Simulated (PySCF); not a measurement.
# r2SCAN/6-31G run of PH3 (phosphine)

Aim: the energy change on altering one bond length of PH3 (phosphine) at r2SCAN/6-31G, from 2 runs. Input form: a Python script.

The calculation is run with PySCF 2.14.0.

6 further runs of the same task are left out: 6 set aside as unsound or not needed.

**Experimental background.**

From NIST CCCBDB, for the gas: dipole moment 0.58 D.

The runs below are set against these values where they give the same quantity.

## 1. Starting point

The species is PH3 (4 atoms), meant as a singlet with charge 0. As SMILES, `P`. Geometry: relaxed at PBE0-D4/def2-TZVP.

Bond lengths: P1–H2 1.420 Å, P1–H3 1.420 Å, P1–H4 1.420 Å. Angles: H2–P1–H3 93.1°, H2–P1–H4 93.1°, H3–P1–H4 93.1°.

## 2. A single-point energy at r2SCAN/6-31G

run.py reads:

```python
from pyscf import gto, dft

mol = gto.Mole()
mol.atom = '''
P      0.346000    -0.326500    -0.332800
H      0.630900    -0.034000     1.027000
H     -1.005500    -0.663000    -0.057200
H      0.028700     1.023500    -0.636900
'''
mol.basis = '6-31g'
mol.verbose = 3
mol.max_memory = 1860
mol.spin = 0
mol.build()

myscf = dft.RKS(mol, xc='r2scan')
myscf.grids.level = 5
myscf.conv_tol = 1e-10
myscf.kernel()
if not myscf.converged:
    myscf = myscf.newton().run(myscf.mo_coeff, myscf.mo_occ)

e_final = myscf.e_tot
print('E(%s) = %.9f' % ('R2SCAN', e_final))
```

The run is started by

```bash
$ OMP_NUM_THREADS=1 python run.py
```

The log of the run:

```text
converged SCF energy = -343.049858359933
E(R2SCAN) = -343.049858360
```

Run time: 2.1 s. Hardware: 1 thread of Arm Neoverse V2, shared host; peak memory 0.18 GiB.

## 3. The distorted shape at the same level

job.py reads:

```python
from pyscf import gto, dft

mol = gto.M(
    atom='''
P      1.373368    -3.678308     0.060689
H      1.911751    -3.125564     2.630338
H     -1.180597    -4.314201     0.581497
H      0.054235     1.934135    -1.203567
''',
    max_memory=1860,
    unit='bohr',
    charge=0,
    verbose=3,
    basis='6-31g',
    spin=0,
)

mf = dft.RKS(mol, xc='r2scan')
mf.conv_tol = 1e-10
mf.grids.level = 5
mf.kernel()
if not mf.converged:
    mf = mf.newton().run(mf.mo_coeff, mf.mo_occ)

e_final = mf.e_tot
print('E(%s) = %.9f' % ('R2SCAN', e_final))
```

The run is started by

```bash
$ OMP_NUM_THREADS=1 python job.py
```

The log of the run:

```text
converged SCF energy = -342.90061387098
E(R2SCAN) = -342.900613871
```

It took 3.3 s on 1 thread of Arm Neoverse V2, shared host; peak memory 0.18 GiB.

## 4. Summary of results

At r2SCAN/6-31G:

```
                                                         quantity          value
                                        first shape: total energy  -343.04986 Eh
                                       first shape: dipole moment         1.54 D
                                         first shape: HOMO energy       -6.67 eV
                                         first shape: LUMO energy        0.75 eV
                                       first shape: HOMO–LUMO gap        7.43 eV
                                    distorted shape: total energy  -342.90061 Eh
                                   distorted shape: dipole moment         1.73 D
                                     distorted shape: HOMO energy       -6.41 eV
                                     distorted shape: LUMO energy       -5.03 eV
                                   distorted shape: HOMO–LUMO gap        1.37 eV
energy change with the P1–H4 bond stretched from 1.420 to 3.123 Å       4.061 eV
```

In words: One bond (distorted shape) is far stretched, which a spin-restricted single reference describes badly; a broken-symmetry solution may lie lower. With the P1–H4 bond stretched from 1.420 to 3.123 Å the energy rises by 4.06 eV (94 kcal/mol). The first shape isn't relaxed at this level, so the change isn't measured from a minimum. A restricted reference can't describe the breaking bond well at this length. Experiment gives 0.58 D for the dipole moment (NIST CCCBDB), so the computed value is 0.96 D (165 %) too high. Mulliken charges (distorted shape) run from -0.04 on H4 to +0.09 on P1; they depend strongly on the basis.
